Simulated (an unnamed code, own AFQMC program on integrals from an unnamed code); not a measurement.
# C2H (doublet): quantum Monte Carlo beside coupled cluster, cc-pVTZ

Aim: compute C2H (doublet) with auxiliary-field quantum Monte Carlo on the same integrals as coupled cluster, and set the energies side by side.

Computed with the unnamed code, Gaussian basis, and an in-house AFQMC program on its integrals; all values are calculated. Level: cc-pVTZ, frozen cores.

The runs, in order: PBE (unrestricted); r2SCAN (unrestricted); PBE0 (unrestricted); B3LYP (unrestricted); CCSD(T) on UHF; wB97M-V (unrestricted); B2PLYP (unrestricted); CCSDT(Q) on UHF; CCSD(T) on UHF; CCSD(T) on UHF; Phaseless AFQMC, CISD trial on UHF; Phaseless AFQMC, single-determinant trial on UHF; Free-projection AFQMC, CISD trial on UHF.

### 1 What is computed

The geometry is a PBE0/def2-TZVP stationary point (not a proven minimum).

3 atoms, charge 0, spin multiplicity 2.

Atoms are counted from 1 here; the program's logs count them from 0.

Bond lengths: C1–C2 1.200 Å, C1–H3 1.066 Å. Angles: C2–C1–H3 180.0°.

### 2 PBE (unrestricted)

Input file in.yaml:

```yaml
crystal:
  periodic: [false, false, false]
  atoms:
    - {symbol: C, position_ang: [0.000000, 0.000000, 0.044733]}
    - {symbol: C, position_ang: [0.000000, 0.000000, -1.155483]}
    - {symbol: H, position_ang: [0.000000, 0.000000, 1.110750]}
basis:
  gaussian: {orbitals: cc-pVTZ}
magnetization: {spin_polarized: true, initial_magnetization: 1}
hamiltonian: {xc: {name: PBE}}
output: {orbitals: {seedname: orbitals}}
```

Run with:

```bash
dft run in.yaml --threads 1 --pin off --events-out ev --progress --plain --max-ram 5632MiB --backend cpu
```

Log:

```text
Functional definition: PBE
  name "PBE"
  cite "Perdew, Burke & Ernzerhof, Phys. Rev. Lett. 77, 3865 (1996) doi:10.1103/PhysRevLett.77.3865"
  parent pbe
  parameter kappa = 0.804
  parameter beta = 0.06672455060314922
  exchange = pbe_x(kappa = kappa, mu = beta*pi^2/3)
  correlation = pbe_c(beta = beta)
388 factors; their error is unknown
mean field evaluation 1: about -2076.8993 eV, gradient 3.5e1 eV
mean field evaluation 2: about -2063.6609 eV, gradient 5.5e1 eV
mean field evaluation 4: about -2082.3596 eV, gradient 5.2e0 eV
mean field evaluation 8: about -2082.5025 eV, gradient 8.8e-2 eV
mean field evaluation 16: about -2082.5026 eV, gradient 3.5e-5 eV
mean field evaluation 32: about -2081.8467 eV, gradient 1.5e0 eV
mean field -2082.50255213 eV, -76.5305572197 hartree, gradient 5.4e-6 eV, S^2 0.771392; 4 other end points of the search recorded, 0 dependent functions left out
reference -2082.50257786 eV, -76.5305581655 hartree; 7, 6 occupied and 67, 68 virtual orbitals, 388 factors
Total energy: -2082.50257786 eV, -76.5305581655 hartree
```

Wall time 1.4 s (1 thread of AMD EPYC 7R13 (Zen 3), shared host); peak memory 0.71 GiB.

From the report: ⟨S²⟩ of the determinant 0.771 (pure doublet: 0.75).

### 3 r2SCAN (unrestricted)

Changes to in.yaml since step 2:

```diff
@@ -9,3 +9,2 @@
 magnetization: {spin_polarized: true, initial_magnetization: 1}
-hamiltonian: {xc: {name: PBE}}
-output: {orbitals: {seedname: orbitals}}
+hamiltonian: {xc: {name: r2SCAN}}
```

Launched as before.

Log:

```text
Functional definition: r2SCAN
  name "r2SCAN"
  cite "Furness, Kaplan, Ning, Perdew & Sun, J. Phys. Chem. Lett. 11, 8208 (2020) doi:10.1021/acs.jpclett.0c02405"
  cite "Furness, Kaplan, Ning, Perdew & Sun, J. Phys. Chem. Lett. 11, 9248 (2020) doi:10.1021/acs.jpclett.0c03077"
  parent r2scan
  parameter k0 = 0.174
  parameter k1 = 0.065
  parameter a1 = 4.9479
  exchange = r2scan_x(k0 = k0, k1 = k1, a1 = a1)
  correlation = r2scan_c
388 factors; their error is unknown
mean field evaluation 1: about -2079.5149 eV, gradient 3.2e1 eV
mean field evaluation 2: about -2069.6293 eV, gradient 4.9e1 eV
mean field evaluation 4: about -2083.9477 eV, gradient 4.9e0 eV
mean field evaluation 8: about -2084.0904 eV, gradient 1.3e-1 eV
mean field evaluation 16: about -2084.0841 eV, gradient 7.3e-4 eV
mean field -2084.08406168 eV, -76.5886766238 hartree, gradient 3.4e-5 eV, S^2 0.799816; 1 other end points of the search recorded, 0 dependent functions left out
reference -2084.08406892 eV, -76.5886768900 hartree; 7, 6 occupied and 67, 68 virtual orbitals, 388 factors
Total energy: -2084.08406892 eV, -76.5886768900 hartree
```

Wall time 1.8 s (1 thread of AMD EPYC 7R13 (Zen 3), shared host); peak memory 0.71 GiB.

From the report: ⟨S²⟩ of the determinant 0.800 (pure doublet: 0.75).

### 4 PBE0 (unrestricted)

Changes to in.yaml since step 3:

```diff
@@ -9,2 +9,3 @@
 magnetization: {spin_polarized: true, initial_magnetization: 1}
-hamiltonian: {xc: {name: r2SCAN}}
+hamiltonian: {xc: {name: PBE0}}
+output: {orbitals: {seedname: orbitals}}
```

Same command.

Log:

```text
Functional definition: PBE0
  name "PBE0"
  cite "Adamo & Barone, J. Chem. Phys. 110, 6158 (1999) doi:10.1063/1.478522"
  cite "Perdew, Burke & Ernzerhof, Phys. Rev. Lett. 77, 3865 (1996) doi:10.1103/PhysRevLett.77.3865"
  parent pbe
  parameter a = 0.25
  parameter kappa = 0.804
  parameter beta = 0.06672455060314922
  exchange = (1 - a)*pbe_x(kappa = kappa, mu = beta*pi^2/3) + a*exact_x
  correlation = pbe_c(beta = beta)
406 factors; their error is unknown
mean field evaluation 1: about -2079.1431 eV, gradient 2.8e1 eV
mean field evaluation 2: about -2076.8984 eV, gradient 3.4e1 eV
mean field evaluation 4: about -2082.5878 eV, gradient 1.2e0 eV
mean field evaluation 8: about -2082.6071 eV, gradient 8.7e-2 eV
mean field evaluation 16: about -2082.6072 eV, gradient 7.7e-5 eV
mean field -2082.60718394 eV, -76.5344023680 hartree, gradient 6.6e-6 eV, S^2 0.786044; 1 other end points of the search recorded, 0 dependent functions left out
reference -2082.60720309 eV, -76.5344030717 hartree; 7, 6 occupied and 67, 68 virtual orbitals, 406 factors
Total energy: -2082.60720309 eV, -76.5344030717 hartree
```

Run time: 0.83 s. Hardware: 1 thread of AMD EPYC 7R13 (Zen 3), shared host; peak memory 0.71 GiB.

From the report: ⟨S²⟩ of the determinant 0.786 (pure doublet: 0.75).

### 5 B3LYP (unrestricted)

Changes to in.yaml since step 4:

```diff
@@ -9,3 +9,2 @@
 magnetization: {spin_polarized: true, initial_magnetization: 1}
-hamiltonian: {xc: {name: PBE0}}
-output: {orbitals: {seedname: orbitals}}
+hamiltonian: {xc: {name: B3LYP}}
```

Launched as before.

Log:

```text
Functional definition: B3LYP
  name "B3LYP"
  cite "Stephens, Devlin, Chabalowski & Frisch, J. Phys. Chem. 98, 11623 (1994) doi:10.1021/j100096a001"
  cite "Becke, Phys. Rev. A 38, 3098 (1988) doi:10.1103/PhysRevA.38.3098"
  cite "Lee, Yang & Parr, Phys. Rev. B 37, 785 (1988) doi:10.1103/PhysRevB.37.785"
  cite "Vosko, Wilk & Nusair, Can. J. Phys. 58, 1200 (1980) doi:10.1139/p80-159"
  parameter a0 = 0.2
  parameter ax = 0.72
  parameter ac = 0.81
  exchange = (1 - a0 - ax)*slater_x + ax*b88_x + a0*exact_x
  correlation = (1 - ac)*vwn_rpa_c + ac*lyp_c
388 factors; their error is unknown
mean field evaluation 1: about -2081.3210 eV, gradient 3.0e1 eV
mean field evaluation 2: about -2077.4985 eV, gradient 3.9e1 eV
mean field evaluation 4: about -2085.4000 eV, gradient 1.4e0 eV
mean field evaluation 8: about -2085.4165 eV, gradient 4.0e-2 eV
mean field evaluation 16: about -2085.4154 eV, gradient 4.9e-5 eV
mean field -2085.41536292 eV, -76.6376010421 hartree, gradient 5.8e-6 eV, S^2 0.771924; 1 other end points of the search recorded, 0 dependent functions left out
reference -2085.41553726 eV, -76.6376074488 hartree; 7, 6 occupied and 67, 68 virtual orbitals, 388 factors
Total energy: -2085.41553726 eV, -76.6376074488 hartree
```

Wall time 1.1 s (1 thread of AMD EPYC 7R13 (Zen 3), shared host); peak memory 0.71 GiB.

From the report: ⟨S²⟩ of the determinant 0.772 (pure doublet: 0.75).

### 6 CCSD(T) on UHF

Changes to in.yaml since step 5:

```diff
@@ -9,2 +9,2 @@
 magnetization: {spin_polarized: true, initial_magnetization: 1}
-hamiltonian: {xc: {name: B3LYP}}
+correlation: {method: ccsd_t, electrons: outside_noble_gas, hamiltonian_folder: ham}
```

Run with:

```bash
dft run in.yaml --threads 1 --pin off --events-out ev --progress --plain --max-ram 16896MiB --backend cuda --devices 0, --max-vram 18GiB
```

Log:

```text
Functional definition: HF
  name "HF"
  cite "Fock, Z. Phys. 61, 126 (1930) doi:10.1007/BF01340294"
  parent pbe
  exchange = exact_x
  correlation = 0
427 factors; integrals over basis functions are off by at most 1.1e-3 eV
mean field evaluation 1: about -2070.7827 eV, gradient 1.5e1 eV
mean field evaluation 2: about -2070.7889 eV, gradient 1.5e1 eV
mean field evaluation 4: about -2072.4819 eV, gradient 3.4e0 eV
mean field evaluation 8: about -2072.8132 eV, gradient 8.6e-1 eV
mean field evaluation 16: about -2072.8932 eV, gradient 2.6e-6 eV
mean field evaluation 32: about -2072.4046 eV, gradient 3.2e-4 eV
mean field evaluation 64: about -2072.2038 eV, gradient 2.1e0 eV
mean field evaluation 96: about -2072.4021 eV, gradient 2.2e-1 eV
mean field evaluation 128: about -2072.4030 eV, gradient 3.2e-1 eV
mean field -2072.89319987 eV, -76.1774200376 hartree, gradient 2.6e-6 eV, S^2 1.107658; 6 other end points of the search recorded, 0 dependent functions left out
determinant -2072.89319987 eV, -76.1774200376 hartree, with singles and doubles -2080.40700035 eV, -76.4535471123 hartree
determinant -2072.42053237 eV, -76.1600498274 hartree, with singles and doubles -2079.87171571 eV, -76.4338757647 hartree
determinant -2072.40460360 eV, -76.1594644560 hartree, with singles and doubles -2079.80198995 eV, -76.4313133904 hartree
determinant -2072.36439768 eV, -76.1579869156 hartree, with singles and doubles -2080.21638914 eV, -76.4465422797 hartree
determinant -2072.89319987 eV, -76.1774200376 hartree, with singles and doubles -2080.37958415 eV, -76.4525395855 hartree
determinant -2072.42053237 eV, -76.1600498274 hartree, with singles and doubles -2079.70475308 eV, -76.4277400012 hartree
determinant -2072.36439768 eV, -76.1579869156 hartree, with singles and doubles -2080.35790236 eV, -76.4517427944 hartree
2 core orbitals not correlated: weight in the atoms' cores, before any rotation towards them, 1.000 or more for the frozen orbitals, at most 0.000 for the correlated occupied ones
reference -2072.89319987 eV, -76.1774200376 hartree; 5, 4 occupied and 67, 68 virtual orbitals, 427 factors
second order -6.59110173 eV of doubles, -0.00000000 eV of singles
cycle   1  -7.48638409 eV  change    1.9e-7 eV  update   1.0e-6
perturbative correction -0.39789598 eV, -0.0146224075 hartree
Total energy: -2080.77747993 eV, -76.4671619860 hartree
```

It took 9 s on 1 × NVIDIA H100 80GB HBM3 with 1 thread of AMD EPYC 7R13 (Zen 3), shared host; peak host memory 0.82 GiB.

From the report: ⟨S²⟩ of the determinant 1.108 (pure doublet: 0.75); correlation -7.8843 eV; T1 0.062; largest double amplitude 0.09.

This run also writes the integrals to the folder ham.

### 7 wB97M-V (unrestricted)

Changes to in.yaml since step 6:

```diff
@@ -9,2 +9,3 @@
 magnetization: {spin_polarized: true, initial_magnetization: 1}
-correlation: {method: ccsd_t, electrons: outside_noble_gas, hamiltonian_folder: ham}
+hamiltonian: {xc: {name: wB97M-V}}
+output: {orbitals: {seedname: orbitals}}
```

Run with:

```bash
dft run in.yaml --threads 1 --pin off --events-out ev --progress --plain --max-ram 5632MiB --backend cpu
```

Log:

```text
Functional definition: wB97M-V
  name "wB97M-V"
  cite "Mardirossian & Head-Gordon, J. Chem. Phys. 144, 214110 (2016) doi:10.1063/1.4952647"
  cite "Becke, J. Chem. Phys. 107, 8554 (1997) doi:10.1063/1.475007"
  cite "Vydrov & Van Voorhis, J. Chem. Phys. 133, 244103 (2010) doi:10.1063/1.3521275"
  # Of w^i u^j: cxij and so on, Table III.
  parameter omega = 0.3/bohr
  parameter cx = 0.15
  parameter cx01 = 1.007
  parameter cx10 = 0.259
  parameter css00 = 0.443
  parameter css04 = -1.437
  parameter css10 = -4.535
  parameter css20 = -3.390
  parameter css43 = 4.278
  parameter cos00 = 1.000
  parameter cos10 = 1.358
  parameter cos20 = 2.924
  parameter cos21 = -8.812
  parameter cos60 = -1.390
  parameter cos61 = 9.142
  parameter b = 6.0
  parameter c = 0.01
  gx(w, u) = 1 - cx + cx01*u + cx10*w
  gss(w, u) = css00 + css04*u^4 + css10*w + css20*w^2 + css43*w^4*u^3
  gos(w, u) = cos00 + cos10*w + (cos20 + cos21*u)*w^2 + (cos60 + cos61*u)*w^6
  exchange = spin_sum(e_x_unif_sr(omega)*gx(b97_w, b97_u_x)) + cx*exact_x_sr(omega) + exact_x_lr(omega)
  correlation = spin_sum(e_c_pw_mod_same_spin*gss(b97_w, b97_u_same))
      + integral(e_c_pw_mod_opposite_spin*gos(b97_w_opposite, b97_u_opposite)) + vv10(b, c)
388 factors; their error is unknown
99 factors; integrals over basis functions are off by at most 1.9e-5 eV
mean field evaluation 1: about -2082.5096 eV, gradient 2.1e1 eV
mean field evaluation 2: about -2083.2745 eV, gradient 1.6e1 eV
mean field evaluation 4: about -2084.4055 eV, gradient 1.1e0 eV
mean field evaluation 8: about -2084.4329 eV, gradient 1.1e-1 eV
mean field evaluation 16: about -2084.4333 eV, gradient 1.7e-5 eV
mean field -2084.43328659 eV, -76.6015104027 hartree, gradient 1.8e-5 eV, S^2 0.775057; 1 other end points of the search recorded, 0 dependent functions left out
reference -2084.43331383 eV, -76.6015114035 hartree; 7, 6 occupied and 67, 68 virtual orbitals, 388 factors
Total energy: -2084.43331383 eV, -76.6015114035 hartree
```

It took 4.4 s on 1 thread of AMD EPYC 7R13 (Zen 3), shared host; peak memory 0.71 GiB.

From the report: ⟨S²⟩ of the determinant 0.775 (pure doublet: 0.75).

### 8 B2PLYP (unrestricted)

Changes to in.yaml since step 7:

```diff
@@ -9,3 +9,3 @@
 magnetization: {spin_polarized: true, initial_magnetization: 1}
-hamiltonian: {xc: {name: wB97M-V}}
-output: {orbitals: {seedname: orbitals}}
+hamiltonian: {xc: {name: B2PLYP}}
+correlation: {electrons: outside_noble_gas}
```

Same command.

Log:

```text
Functional definition: B2PLYP
  name "B2PLYP"
  cite "Grimme, J. Chem. Phys. 124, 034108 (2006) doi:10.1063/1.2148954"
  cite "Becke, Phys. Rev. A 38, 3098 (1988) doi:10.1103/PhysRevA.38.3098"
  cite "Lee, Yang & Parr, Phys. Rev. B 37, 785 (1988) doi:10.1103/PhysRevB.37.785"
  parameter a = 0.53
  parameter c = 0.27
  exchange = (1 - a)*b88_x + a*exact_x
  correlation = (1 - c)*lyp_c + c*(mp2_os + mp2_ss)
427 factors; integrals over basis functions are off by at most 1.1e-3 eV
mean field evaluation 1: about -2078.7311 eV, gradient 2.2e1 eV
mean field evaluation 2: about -2078.7349 eV, gradient 2.2e1 eV
mean field evaluation 4: about -2080.8532 eV, gradient 5.9e0 eV
mean field evaluation 8: about -2081.0682 eV, gradient 3.5e-1 eV
mean field evaluation 16: about -2081.0772 eV, gradient 1.9e-4 eV
mean field evaluation 32: about -2080.2333 eV, gradient 8.9e0 eV
mean field -2081.07722334 eV, -76.4781773528 hartree, gradient 4.7e-6 eV, S^2 0.811350; 4 other end points of the search recorded, 0 dependent functions left out
2 core orbitals not correlated: weight in the atoms' cores, before any rotation towards them, 1.000 or more for the frozen orbitals, at most 0.000 for the correlated occupied ones
reference -2081.07733307 eV, -76.4781813856 hartree; 5, 4 occupied and 67, 68 virtual orbitals, 427 factors
second order -9.09593367 eV of doubles, -0.00000000 eV of singles
Total energy: -2083.53323516 eV, -76.5684341228 hartree
```

Wall time 1.6 s (1 thread of AMD EPYC 7R13 (Zen 3), shared host); peak memory 0.71 GiB.

From the report: ⟨S²⟩ of the determinant 0.811 (pure doublet: 0.75).

### 9 CCSDT(Q) on UHF

Changes to in.yaml since step 8:

```diff
@@ -9,3 +9,2 @@
 magnetization: {spin_polarized: true, initial_magnetization: 1}
-hamiltonian: {xc: {name: B2PLYP}}
-correlation: {electrons: outside_noble_gas}
+correlation: {method: ccsdt_q, electrons: outside_noble_gas}
```

Run with:

```bash
dft run in.yaml --threads 1 --pin off --events-out ev --progress --plain --max-ram 16896MiB --backend cuda --devices 0, --max-vram 18GiB
```

Log:

```text
Functional definition: HF
  name "HF"
  cite "Fock, Z. Phys. 61, 126 (1930) doi:10.1007/BF01340294"
  parent pbe
  exchange = exact_x
  correlation = 0
865 factors; integrals over basis functions are off by at most 1.7e-7 eV
mean field evaluation 1: about -2070.7839 eV, gradient 1.5e1 eV
mean field evaluation 2: about -2070.7886 eV, gradient 1.5e1 eV
mean field evaluation 4: about -2072.4819 eV, gradient 3.4e0 eV
mean field evaluation 8: about -2072.8131 eV, gradient 8.6e-1 eV
mean field evaluation 16: about -2072.1701 eV, gradient 6.9e0 eV
mean field evaluation 32: about -2072.4046 eV, gradient 3.2e-6 eV
mean field evaluation 64: about -2072.3543 eV, gradient 7.7e-1 eV
mean field evaluation 96: about -2072.4039 eV, gradient 8.9e-2 eV
mean field evaluation 128: about -2072.4045 eV, gradient 5.1e-2 eV
mean field -2072.89321375 eV, -76.1774205479 hartree, gradient 8.9e-6 eV, S^2 1.107658; 7 other end points of the search recorded, 0 dependent functions left out
determinant -2072.89321375 eV, -76.1774205479 hartree, with singles and doubles -2080.40702941 eV, -76.4535481804 hartree
determinant -2072.42054554 eV, -76.1600503116 hartree, with singles and doubles -2079.87174950 eV, -76.4338770064 hartree
determinant -2072.40461679 eV, -76.1594649406 hartree, with singles and doubles -2079.80202496 eV, -76.4313146770 hartree
determinant -2072.36441144 eV, -76.1579874215 hartree, with singles and doubles -2080.21642278 eV, -76.4465435158 hartree
determinant -2072.89321375 eV, -76.1774205479 hartree, with singles and doubles -2080.37959378 eV, -76.4525399395 hartree
determinant -2072.42054554 eV, -76.1600503116 hartree, with singles and doubles -2079.70476356 eV, -76.4277403865 hartree
determinant -2072.36441144 eV, -76.1579874215 hartree, with singles and doubles -2080.35790932 eV, -76.4517430503 hartree
2 core orbitals not correlated: weight in the atoms' cores, before any rotation towards them, 1.000 or more for the frozen orbitals, at most 0.000 for the correlated occupied ones
reference -2072.89321375 eV, -76.1774205479 hartree; 5, 4 occupied and 67, 68 virtual orbitals, 865 factors
second order -6.59111953 eV of doubles, -0.00000000 eV of singles
cycle   1  -6.83598354 eV  change   -2.4e-1 eV  update   1.0e-1
cycle   2  -7.40767253 eV  change   -5.7e-1 eV  update   5.8e-2
cycle   3  -7.96031021 eV  change   -5.5e-1 eV  update   4.6e-2
cycle   4  -7.84891989 eV  change    1.1e-1 eV  update   2.2e-2
cycle   5  -7.88829205 eV  change   -3.9e-2 eV  update   1.0e-2
cycle   6  -7.92515038 eV  change   -3.7e-2 eV  update   5.3e-3
cycle   7  -7.91608976 eV  change    9.1e-3 eV  update   3.4e-3
cycle   8  -7.91510543 eV  change    9.8e-4 eV  update   2.0e-3
cycle   9  -7.92187466 eV  change   -6.8e-3 eV  update   7.6e-4
cycle  10  -7.92079190 eV  change    1.1e-3 eV  update   2.9e-4
cycle  11  -7.92149936 eV  change   -7.1e-4 eV  update   1.3e-4
cycle  12  -7.92173825 eV  change   -2.4e-4 eV  update   5.6e-5
cycle  13  -7.92175402 eV  change   -1.6e-5 eV  update   3.1e-5
cycle  14  -7.92181200 eV  change   -5.8e-5 eV  update   1.6e-5
cycle  15  -7.92179926 eV  change    1.3e-5 eV  update   6.3e-6
cycle  16  -7.92179163 eV  change    7.6e-6 eV  update   2.8e-6
cycle  17  -7.92179133 eV  change    2.9e-7 eV  update   1.5e-6
cycle  18  -7.92178804 eV  change    3.3e-6 eV  update   6.9e-7
cycle  19  -7.92178707 eV  change    9.7e-7 eV  update   3.8e-7
perturbative correction -0.03179469 eV, -0.0011684335 hartree
Total energy: -2080.84679552 eV, -76.4697092866 hartree
```

Run time: 18 s. Hardware: 1 × NVIDIA H100 80GB HBM3 with 1 thread of AMD EPYC 7R13 (Zen 3), shared host; peak host memory 0.88 GiB.

From the report: ⟨S²⟩ of the determinant 1.108 (pure doublet: 0.75); correlation -7.9536 eV; T1 0.066; largest double amplitude 0.10.

### 10 CCSD(T) on UHF

Changes to in.yaml since step 9:

```diff
@@ -7,4 +7,4 @@
 basis:
-  gaussian: {orbitals: cc-pVTZ}
+  gaussian: {orbitals: def2-TZVPP}
 magnetization: {spin_polarized: true, initial_magnetization: 1}
-correlation: {method: ccsdt_q, electrons: outside_noble_gas}
+correlation: {method: ccsd_t, electrons: outside_noble_gas}
```

Launched as before.

Log:

```text
Functional definition: HF
  name "HF"
  cite "Fock, Z. Phys. 61, 126 (1930) doi:10.1007/BF01340294"
  parent pbe
  exchange = exact_x
  correlation = 0
463 factors; integrals over basis functions are off by at most 1.2e-3 eV
mean field evaluation 1: about -2070.7945 eV, gradient 1.6e1 eV
mean field evaluation 2: about -2070.8019 eV, gradient 1.6e1 eV
mean field evaluation 4: about -2072.5513 eV, gradient 3.4e0 eV
mean field evaluation 8: about -2072.8835 eV, gradient 8.6e-1 eV
mean field evaluation 16: about -2072.2291 eV, gradient 7.0e0 eV
mean field evaluation 32: about -2072.4796 eV, gradient 2.9e-6 eV
mean field evaluation 64: about -2072.4292 eV, gradient 7.7e-1 eV
mean field evaluation 96: about -2072.4789 eV, gradient 8.9e-2 eV
mean field evaluation 128: about -2072.4795 eV, gradient 5.4e-2 eV
mean field -2072.96413875 eV, -76.1800269936 hartree, gradient 7.5e-6 eV, S^2 1.108034; 6 other end points of the search recorded, 0 dependent functions left out
determinant -2072.96413875 eV, -76.1800269936 hartree, with singles and doubles -2080.45452515 eV, -76.4552936166 hartree
determinant -2072.49412090 eV, -76.1627541563 hartree, with singles and doubles -2079.91657140 eV, -76.4355241809 hartree
determinant -2072.47962812 eV, -76.1622215562 hartree, with singles and doubles -2079.85054501 eV, -76.4330977559 hartree
determinant -2072.43670580 eV, -76.1606441901 hartree, with singles and doubles -2080.26149442 eV, -76.4481998681 hartree
determinant -2072.96413875 eV, -76.1800269936 hartree, with singles and doubles -2080.42889370 eV, -76.4543516780 hartree
determinant -2072.49412090 eV, -76.1627541563 hartree, with singles and doubles -2079.75793894 eV, -76.4296945456 hartree
determinant -2072.43670580 eV, -76.1606441901 hartree, with singles and doubles -2080.40749342 eV, -76.4535652325 hartree
2 core orbitals not correlated: weight in the atoms' cores, before any rotation towards them, 1.000 or more for the frozen orbitals, at most 0.000 for the correlated occupied ones
reference -2072.96413875 eV, -76.1800269936 hartree; 5, 4 occupied and 69, 70 virtual orbitals, 463 factors
second order -6.56208324 eV of doubles, -0.00000000 eV of singles
cycle   1  -7.46475830 eV  change   -3.4e-6 eV  update   2.6e-6
perturbative correction -0.39386670 eV, -0.0144743342 hartree
Total energy: -2080.82276375 eV, -76.4688261355 hartree
```

Wall time 6.5 s (1 × NVIDIA H100 80GB HBM3 with 1 thread of AMD EPYC 7R13 (Zen 3), shared host); peak host memory 0.83 GiB.

From the report: ⟨S²⟩ of the determinant 1.108 (pure doublet: 0.75); correlation -7.8586 eV; T1 0.062; largest double amplitude 0.08.

[end of part 1 of 2]
